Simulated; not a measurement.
# BH3+ (doublet): correlated methods under varied settings at distance B1–H3 = 0.942 Å

Aim: run BH3+ (doublet) at one geometry under a spread of methods and options, and see what each costs and gives.

Program: an electronic-structure code, Gaussian basis. Level of theory: the settings change from run to run. These are calculated values, not measurements.

20 further runs of the same task are left out: 1 for a mislabelled method, 1 for a known fault of the program, 15 that didn't finish, 3 set aside as unsound or not needed.

## (1) The system

The geometry derives from a PBE0/def2-TZVP stationary point (not a proven minimum). One bond is set to the value named and the two fragments are kept rigid.

4 atoms, charge 1, spin multiplicity 2.

Atoms are counted from 1 here; the program's logs count them from 0.

Bond lengths: B1–H2 1.276 Å, B1–H3 0.942 Å, B1–H4 1.276 Å. Angles: H2–B1–H3 145.8°, H2–B1–H4 68.5°, H3–B1–H4 145.8°.

## (2) CCSD(T) on UHF/cc-pVDZ

File in.yaml:

```yaml
crystal:
  periodic: [false, false, false]
  atoms:
    - {symbol: B, position_ang: [0.000000, 0.000000, 0.085058]}
    - {symbol: H, position_ang: [0.000000, 0.717784, -0.969688]}
    - {symbol: H, position_ang: [0.000000, 0.000000, 1.027058]}
    - {symbol: H, position_ang: [0.000000, -0.717784, -0.969688]}
basis:
  gaussian: {orbitals: cc-pVDZ, fitting: {mean_field: def2-universal-jkfit}}
total_charge: 1
magnetization: {spin_polarized: true, initial_magnetization: 1}
correlation: {method: ccsd_t, electrons: all}
output: {forces: true}
```

The run is started by

```bash
dft run in.yaml --threads 1 --pin off --events-out ev --progress --plain --max-ram 2393MiB
```

The program printed, shortened:

```text
Functional definition: HF
  name "HF"
  cite "Fock, Z. Phys. 61, 126 (1930) doi:10.1007/BF01340294"
  parent pbe
[...]
129 factors; integrals over basis functions are off by at most 3.0e-1 eV
[...]
mean field -705.75494075 eV, -25.9360156947 hartree, gradient 1.6e-6 eV, S^2 0.758284; 0 other end points of the search recorded, 0 dependent functions left out
reference -705.75494075 eV, -25.9360156947 hartree; 4, 3 occupied and 25, 26 virtual orbitals, 129 factors
second order -1.85528899 eV of doubles, -0.00000000 eV of singles
cycle   1  -2.25431360 eV  change   -4.0e-1 eV  update   4.2e-2
[...]
cycle   9  -2.41204557 eV  change   -2.0e-6 eV  update   1.1e-6
perturbative correction -0.03075542 eV, -0.0011302408 hartree
[...]
Total energy: -708.19774174 eV, -26.0257869754 hartree
Atom 0 at     0.000000     0.000000     0.085058 Å, force     0.000000     0.000000   -12.580927 eV/Å
Atom 1 at     0.000000     0.717784    -0.969688 Å, force     0.000000     0.066122    -0.048474 eV/Å
Atom 2 at     0.000000     0.000000     1.027058 Å, force    -0.000000    -0.000000    12.677875 eV/Å
Atom 3 at     0.000000    -0.717784    -0.969688 Å, force    -0.000000    -0.066122    -0.048474 eV/Å
Dipole moment:    -0.000000     0.000000    -0.240253 e Å
```

Run time: 0.48 s. Hardware: 1 thread of Arm Neoverse V2, shared host.

From the report: ⟨S²⟩ of the determinant 0.758 (pure doublet: 0.75); correlation -2.4428 eV; T1 0.008; largest double amplitude 0.05.

## (3) NEVPT2(3,4)/def2-SVP

File in.yaml:

```yaml
crystal:
  periodic: [false, false, false]
  atoms:
    - {symbol: B, position_ang: [0.000000, 0.000000, 0.085058]}
    - {symbol: H, position_ang: [0.000000, 0.717784, -0.969688]}
    - {symbol: H, position_ang: [0.000000, 0.000000, 1.027058]}
    - {symbol: H, position_ang: [0.000000, -0.717784, -0.969688]}
basis:
  gaussian: {orbitals: def2-SVP, fitting: {mean_field: def2-universal-jkfit}}
total_charge: 1
magnetization: {spin_polarized: false, initial_magnetization: 1}
correlation: {method: sc_nevpt2, electrons: all, active_space: {window: {electrons: 3, orbitals: 4}}}
```

Same command.

The program printed:

```text
Functional definition: HF
  name "HF"
  cite "Fock, Z. Phys. 61, 126 (1930) doi:10.1007/BF01340294"
  parent pbe
  exchange = exact_x
  correlation = 0
129 factors; integrals over basis functions are off by at most 3.0e-1 eV
mean field evaluation 1: about -704.5768 eV, gradient 9.6e0 eV
mean field evaluation 2: about -704.9963 eV, gradient 2.1e0 eV
mean field evaluation 4: about -705.0196 eV, gradient 5.6e-2 eV
mean field -705.01965084 eV, -25.9089942890 hartree, gradient 1.2e-6 eV, S^2 0.750000; 0 other end points of the search recorded, 0 dependent functions left out
reference -705.01965084 eV, -25.9089942890 hartree; 4, 3 occupied and 25, 26 virtual orbitals, 129 factors
state -705.65097135 eV, -25.9321948898 hartree
state -705.65097135 eV, -25.9321948898 hartree; corrected -707.11377597 eV, -25.9859519681 hartree
state -705.52554522 eV, -25.9275855646 hartree
state -705.52554522 eV, -25.9275855646 hartree; corrected -707.07782968 eV, -25.9846309663 hartree
state -705.65097135 eV, -25.9321948898 hartree; corrected -707.11377597 eV, -25.9859519681 hartree
Total energy: -707.11377597 eV, -25.9859519681 hartree
```

Wall time 0.21 s (1 thread of Arm Neoverse V2, shared host).

From the report: 12 determinants; active occupations 1.98, 1.00, 0.01, 0.01.

## (4) CCSDT(Q)/B on ROHF/def2-SVP

Edit in.yaml of step 3 so:

```diff
@@ -8,5 +8,6 @@
 basis:
-  gaussian: {orbitals: def2-SVP, fitting: {mean_field: def2-universal-jkfit}}
+  gaussian: {orbitals: def2-SVP}
 total_charge: 1
 magnetization: {spin_polarized: false, initial_magnetization: 1}
-correlation: {method: sc_nevpt2, electrons: all, active_space: {window: {electrons: 3, orbitals: 4}}}
+correlation: {method: ccsdt_q_b, electrons: valence}
+accuracy: high
```

Same command.

The program printed:

```text
Functional definition: HF
  name "HF"
  cite "Fock, Z. Phys. 61, 126 (1930) doi:10.1007/BF01340294"
  parent pbe
  exchange = exact_x
  correlation = 0
593 factors; integrals over basis functions are off by at most 3.0e-9 eV
mean field evaluation 1: about -704.5769 eV, gradient 9.6e0 eV
mean field evaluation 2: about -704.5768 eV, gradient 9.5e0 eV
mean field evaluation 4: about -705.0189 eV, gradient 3.2e-1 eV
mean field evaluation 8: about -705.0196 eV, gradient 3.1e-8 eV
mean field evaluation 16: about -705.0196 eV, gradient 5.7e-2 eV
mean field -705.01962147 eV, -25.9089932096 hartree, gradient 1.0e-8 eV, S^2 0.750000; 0 other end points of the search recorded, 0 dependent functions left out
1 core orbitals not correlated: weight in the atoms' cores, before any rotation towards them, 1.000 or more for the frozen orbitals, at most 0.000 for the correlated occupied ones
reference -705.01962147 eV, -25.9089932096 hartree; 3, 2 occupied and 25, 26 virtual orbitals, 593 factors
second order -1.90190987 eV of doubles, -0.06766493 eV of singles
cycle   1  -2.36545729 eV  change   -3.9e-1 eV  update   4.2e-2
cycle   2  -2.53862104 eV  change   -1.7e-1 eV  update   1.6e-2
cycle   3  -2.54581968 eV  change   -7.2e-3 eV  update   3.8e-3
cycle   4  -2.54686801 eV  change   -1.0e-3 eV  update   1.1e-3
cycle   5  -2.54644785 eV  change    4.2e-4 eV  update   4.1e-4
cycle   6  -2.54651328 eV  change   -6.5e-5 eV  update   1.3e-4
cycle   7  -2.54658245 eV  change   -6.9e-5 eV  update   4.6e-5
cycle   8  -2.54657091 eV  change    1.2e-5 eV  update   1.7e-5
cycle   9  -2.54656757 eV  change    3.3e-6 eV  update   4.6e-6
cycle  10  -2.54657024 eV  change   -2.7e-6 eV  update   1.3e-6
cycle  11  -2.54657026 eV  change   -2.5e-8 eV  update   4.4e-7
cycle  12  -2.54657011 eV  change    1.5e-7 eV  update   1.7e-7
cycle  13  -2.54657003 eV  change    8.4e-8 eV  update   4.6e-8
cycle  14  -2.54657003 eV  change   -1.7e-9 eV  update   1.7e-8
cycle  15  -2.54657003 eV  change   -1.7e-9 eV  update   9.9e-9
cycle  16  -2.54657001 eV  change    2.2e-8 eV  update   1.1e-8
cycle  17  -2.54657000 eV  change    6.3e-9 eV  update   3.9e-9
cycle  18  -2.54657000 eV  change    1.7e-9 eV  update   1.2e-9
cycle  19  -2.54657000 eV  change   3.7e-12 eV  update  3.7e-10
perturbative correction -0.00037650 eV, -0.0000138361 hartree
Total energy: -707.56656797 eV, -26.0025917672 hartree
```

It took 2.3 s on 1 thread of Arm Neoverse V2, shared host.

From the report: correlation -2.5469 eV; T1 0.015; largest double amplitude 0.05.

## (5) CISD/pcseg-2

Edit in.yaml of step 4 so:

```diff
@@ -8,6 +8,5 @@
 basis:
-  gaussian: {orbitals: def2-SVP}
+  gaussian: {orbitals: pcseg-2}
 total_charge: 1
 magnetization: {spin_polarized: false, initial_magnetization: 1}
-correlation: {method: ccsdt_q_b, electrons: valence}
-accuracy: high
+correlation: {active_space: {ras: {orbitals: [2, 1, 68], electrons: 5, max_holes: 2, max_particles: 2}, fixed_orbitals: true}}
```

Launched as before.

The program printed:

```text
Functional definition: HF
  name "HF"
  cite "Fock, Z. Phys. 61, 126 (1930) doi:10.1007/BF01340294"
  parent pbe
  exchange = exact_x
  correlation = 0
403 factors; integrals over basis functions are off by at most 1.4e-3 eV
mean field evaluation 1: about -705.4333 eV, gradient 1.1e1 eV
mean field evaluation 2: about -705.4347 eV, gradient 1.1e1 eV
mean field evaluation 4: about -705.9750 eV, gradient 4.6e-1 eV
mean field evaluation 8: about -705.9762 eV, gradient 3.8e-4 eV
mean field -705.97616830 eV, -25.9441456571 hartree, gradient 8.8e-7 eV, S^2 0.750000; 0 other end points of the search recorded, 0 dependent functions left out
reference -705.97616830 eV, -25.9441456571 hartree; 4, 3 occupied and 68, 69 virtual orbitals, 403 factors
state -708.83009523 eV, -26.0490255375 hartree
Total energy: -708.83009523 eV, -26.0490255375 hartree
```

Wall time 1.5 s (1 thread of Arm Neoverse V2, shared host).

From the report: 14,623 determinants.

## (6) CCSDT on UHF/aug-cc-pVDZ

File in.yaml:

```yaml
crystal:
  periodic: [false, false, false]
  atoms:
    - {symbol: B, position_ang: [0.000000, 0.000000, 0.085058]}
    - {symbol: H, position_ang: [0.000000, 0.717784, -0.969688]}
    - {symbol: H, position_ang: [0.000000, 0.000000, 1.027058]}
    - {symbol: H, position_ang: [0.000000, -0.717784, -0.969688]}
basis:
  gaussian: {orbitals: aug-cc-pVDZ}
total_charge: 1
magnetization: {spin_polarized: true, initial_magnetization: 1}
correlation: {method: ccsdt, electrons: valence}
scf: {lower_state_search: off}
```

Launched as before.

The program printed, shortened:

```text
Functional definition: HF
  name "HF"
  cite "Fock, Z. Phys. 61, 126 (1930) doi:10.1007/BF01340294"
  parent pbe
[...]
805 factors; integrals over basis functions are off by at most 1.8e-7 eV
[...]
mean field -705.81925129 eV, -25.9383790633 hartree, gradient 2.6e-6 eV, S^2 0.759108; 0 other end points of the search recorded, 0 dependent functions left out
1 core orbitals not correlated: weight in the atoms' cores, before any rotation towards them, 1.000 or more for the frozen orbitals, at most 0.000 for the correlated occupied ones
reference -705.81925129 eV, -25.9383790633 hartree; 3, 2 occupied and 46, 47 virtual orbitals, 805 factors
second order -1.87187199 eV of doubles, -0.00000000 eV of singles
cycle   1  -2.27089613 eV  change   -4.0e-1 eV  update   4.5e-2
[...]
cycle  12  -2.47320277 eV  change   -2.9e-8 eV  update   2.5e-7
Total energy: -708.29245406 eV, -26.0292675888 hartree
Checks for a lower state left out: stability, starts, cluster_reference, orbital_swaps, neighbouring_geometries, increment
```

Run time: 4.7 s. Hardware: 1 thread of Arm Neoverse V2, shared host.

From the report: ⟨S²⟩ of the determinant 0.759 (pure doublet: 0.75); correlation -2.4732 eV; T1 0.009; largest double amplitude 0.05.

## (7) CCSDT(Q) on ROHF/def2-SVP

Edit in.yaml of step 6 so:

```diff
@@ -8,6 +8,5 @@
 basis:
-  gaussian: {orbitals: aug-cc-pVDZ}
+  gaussian: {orbitals: def2-SVP}
 total_charge: 1
-magnetization: {spin_polarized: true, initial_magnetization: 1}
-correlation: {method: ccsdt, electrons: valence}
-scf: {lower_state_search: off}
+magnetization: {spin_polarized: false, initial_magnetization: 1}
+correlation: {method: ccsdt_q, electrons: outside_noble_gas}
```

The command is unchanged.

The program printed:

```text
Functional definition: HF
  name "HF"
  cite "Fock, Z. Phys. 61, 126 (1930) doi:10.1007/BF01340294"
  parent pbe
  exchange = exact_x
  correlation = 0
505 factors; integrals over basis functions are off by at most 2.4e-7 eV
mean field evaluation 1: about -704.5769 eV, gradient 9.6e0 eV
mean field evaluation 2: about -704.5768 eV, gradient 9.5e0 eV
mean field evaluation 4: about -705.0189 eV, gradient 3.2e-1 eV
mean field evaluation 8: about -705.0196 eV, gradient 1.9e-6 eV
mean field -705.01962146 eV, -25.9089932091 hartree, gradient 2.2e-6 eV, S^2 0.750000; 0 other end points of the search recorded, 0 dependent functions left out
mean field evaluation 16: about -704.6085 eV, gradient 7.8e0 eV
1 core orbitals not correlated: weight in the atoms' cores, before any rotation towards them, 1.000 or more for the frozen orbitals, at most 0.000 for the correlated occupied ones
reference -705.01962146 eV, -25.9089932091 hartree; 3, 2 occupied and 25, 26 virtual orbitals, 505 factors
second order -1.90190986 eV of doubles, -0.06766493 eV of singles
cycle   1  -2.36545732 eV  change   -3.9e-1 eV  update   4.2e-2
cycle   2  -2.53862108 eV  change   -1.7e-1 eV  update   1.6e-2
cycle   3  -2.54581975 eV  change   -7.2e-3 eV  update   3.8e-3
cycle   4  -2.54686800 eV  change   -1.0e-3 eV  update   1.1e-3
cycle   5  -2.54644791 eV  change    4.2e-4 eV  update   4.1e-4
cycle   6  -2.54651328 eV  change   -6.5e-5 eV  update   1.3e-4
cycle   7  -2.54658253 eV  change   -6.9e-5 eV  update   4.6e-5
cycle   8  -2.54657095 eV  change    1.2e-5 eV  update   1.7e-5
cycle   9  -2.54656763 eV  change    3.3e-6 eV  update   4.6e-6
cycle  10  -2.54657026 eV  change   -2.6e-6 eV  update   1.3e-6
cycle  11  -2.54657026 eV  change   -3.1e-9 eV  update   4.4e-7
perturbative correction -0.00037650 eV, -0.0000138361 hartree
Total energy: -707.56656822 eV, -26.0025917762 hartree
```

Wall time 1.8 s (1 thread of Arm Neoverse V2, shared host).

From the report: correlation -2.5469 eV; T1 0.015; largest double amplitude 0.05.

## (8) CISDTQ/STO-3G

Edit in.yaml of step 7 so:

```diff
@@ -8,5 +8,7 @@
 basis:
-  gaussian: {orbitals: def2-SVP}
+  gaussian: {orbitals: STO-3G}
 total_charge: 1
 magnetization: {spin_polarized: false, initial_magnetization: 1}
-correlation: {method: ccsdt_q, electrons: outside_noble_gas}
+hamiltonian: {pseudopotentials: {relativity: none}}
+correlation: {active_space: {ras: {orbitals: [2, 1, 4], electrons: 5, max_holes: 4, max_particles: 4}, fixed_orbitals: true}}
+scf: {lower_state_search: off}
```

Launched as before.

The program printed:

```text
Functional definition: HF
  name "HF"
  cite "Fock, Z. Phys. 61, 126 (1930) doi:10.1007/BF01340294"
  parent pbe
  exchange = exact_x
  correlation = 0
these checks for a lower state are left out or cut short: stability, starts, cluster_reference, orbital_swaps, neighbouring_geometries, increment
98 factors; integrals over basis functions are off by at most 1.5e-5 eV
mean field evaluation 1: about -696.5652 eV, gradient 8.3e0 eV
mean field evaluation 2: about -696.5645 eV, gradient 8.3e0 eV
mean field evaluation 4: about -696.8319 eV, gradient 1.1e-1 eV
mean field evaluation 8: about -696.8319 eV, gradient 8.5e-5 eV
mean field -696.83190656 eV, -25.6081002366 hartree, gradient 1.6e-6 eV, S^2 0.750000; 0 other end points of the search recorded, 0 dependent functions left out
reference -696.83190656 eV, -25.6081002366 hartree; 4, 3 occupied and 4, 5 virtual orbitals, 98 factors
state -698.01536507 eV, -25.6515915344 hartree
Total energy: -698.01536507 eV, -25.6515915344 hartree
Checks for a lower state left out: stability, starts, cluster_reference, orbital_swaps, neighbouring_geometries, increment
```

Wall time 0.06 s (1 thread of Arm Neoverse V2, shared host).

From the report: 188 determinants.

## (9) BCCD on UHF/6-31G

File in.yaml:

```yaml
crystal:
  periodic: [false, false, false]
  atoms:
    - {symbol: B, position_ang: [0.000000, 0.000000, 0.085058]}
    - {symbol: H, position_ang: [0.000000, 0.717784, -0.969688]}
    - {symbol: H, position_ang: [0.000000, 0.000000, 1.027058]}
    - {symbol: H, position_ang: [0.000000, -0.717784, -0.969688]}
basis:
  gaussian: {orbitals: 6-31G}
total_charge: 1
magnetization: {spin_polarized: true, initial_magnetization: 1}
correlation: {method: bccd, electrons: valence}
```

Launched as before.

The program printed, shortened:

```text
Functional definition: HF
  name "HF"
  cite "Fock, Z. Phys. 61, 126 (1930) doi:10.1007/BF01340294"
  parent pbe
[...]
222 factors; integrals over basis functions are off by at most 3.7e-4 eV
[...]
mean field -705.18168628 eV, -25.9149489815 hartree, gradient 5.9e-6 eV, S^2 0.755967; 1 other end points of the search recorded, 0 dependent functions left out
1 core orbitals not correlated: weight in the atoms' cores, before any rotation towards them, 1.000 or more for the frozen orbitals, at most 0.000 for the correlated occupied ones
reference -705.18168628 eV, -25.9149489815 hartree; 3, 2 occupied and 11, 12 virtual orbitals, 222 factors
second order -1.08188740 eV of doubles, -0.00000000 eV of singles
cycle   1  -1.35774027 eV  change   -2.8e-1 eV  update   3.8e-2
[...]
cycle   9  -1.48547896 eV  change   -3.6e-6 eV  update   1.1e-6
Total energy: -706.66716524 eV, -25.9695393265 hartree
```

Run time: 0.18 s. Hardware: 1 thread of Arm Neoverse V2, shared host.

From the report: ⟨S²⟩ of the determinant 0.756 (pure doublet: 0.75); correlation -1.4855 eV; largest double amplitude 0.05.

## (10) BCCD(T) on UHF/aug-cc-pVDZ

Edit in.yaml of step 9 so:

```diff
@@ -8,5 +8,5 @@
 basis:
-  gaussian: {orbitals: 6-31G}
+  gaussian: {orbitals: aug-cc-pVDZ}
 total_charge: 1
 magnetization: {spin_polarized: true, initial_magnetization: 1}
-correlation: {method: bccd, electrons: valence}
+correlation: {method: bccd_t, electrons: outside_noble_gas, diis_vectors: 12}
```

Launched as before.

The program printed, shortened:

```text
Functional definition: HF
  name "HF"
  cite "Fock, Z. Phys. 61, 126 (1930) doi:10.1007/BF01340294"
  parent pbe
[...]
480 factors; integrals over basis functions are off by at most 1.4e-3 eV
[...]
mean field -705.81924865 eV, -25.9383789666 hartree, gradient 2.6e-6 eV, S^2 0.759108; 0 other end points of the search recorded, 0 dependent functions left out
1 core orbitals not correlated: weight in the atoms' cores, before any rotation towards them, 1.000 or more for the frozen orbitals, at most 0.000 for the correlated occupied ones
reference -705.81924865 eV, -25.9383789666 hartree; 3, 2 occupied and 46, 47 virtual orbitals, 480 factors
second order -1.87186807 eV of doubles, -0.00000000 eV of singles
cycle   1  -2.27486643 eV  change   -4.0e-1 eV  update   4.3e-2
[...]
cycle   9  -2.42895522 eV  change    2.2e-6 eV  update   1.7e-6
perturbative correction -0.03424888 eV, -0.0012586230 hartree
Total energy: -708.28245275 eV, -26.0289000475 hartree
```

Wall time 0.81 s (1 thread of Arm Neoverse V2, shared host).

From the report: ⟨S²⟩ of the determinant 0.759 (pure doublet: 0.75); correlation -2.4632 eV; largest double amplitude 0.04.

## (11) All runs side by side

Where basis and cores are those of an earlier FCI/aug-cc-pVDZ run (-708.2927 eV), and the state is the same kind, the miss against it is given.

| level | correlated | functions | energy (eV) | from FCI (meV) | time |
| --- | --- | --- | --- | --- | --- |
| CCSD(T) on UHF/cc-pVDZ | all | 29 | -708.1977 |  | 0.48 s |
| NEVPT2(3,4)/def2-SVP | all | 29 | -707.1138 |  | 0.21 s |
| CCSDT(Q)/B on ROHF/def2-SVP | valence | 29 | -707.5666 |  | 2.3 s |
| CISD/pcseg-2 | valence | 72 | -708.8301 |  | 1.5 s |
| CCSDT on UHF/aug-cc-pVDZ | valence | 50 | -708.2925 | 0.3 | 4.7 s |
| CCSDT(Q) on ROHF/def2-SVP | outside noble gas | 29 | -707.5666 |  | 1.8 s |
| CISDTQ/STO-3G | outside noble gas | 8 | -698.0154 |  | 0.06 s |
| BCCD on UHF/6-31G | valence | 15 | -706.6672 |  | 0.18 s |
| BCCD(T) on UHF/aug-cc-pVDZ | outside noble gas | 50 | -708.2825 | 10.3 | 0.81 s |

## (12) What came out

| quantity | value |
| --- | --- |
| runs | 9 |
| quickest | CISDTQ/STO-3G, 0.06 s |
| slowest | CCSDT on UHF/aug-cc-pVDZ, 4.7 s |

In words: Total energies in different bases, with other cores or another treatment of relativity can't be set against each other. CCSDT on UHF/aug-cc-pVDZ took 78 times as long as CISDTQ/STO-3G; the jobs differ in more than the method. Among the correlated runs with a miss given, it spans +0 to +10 meV.
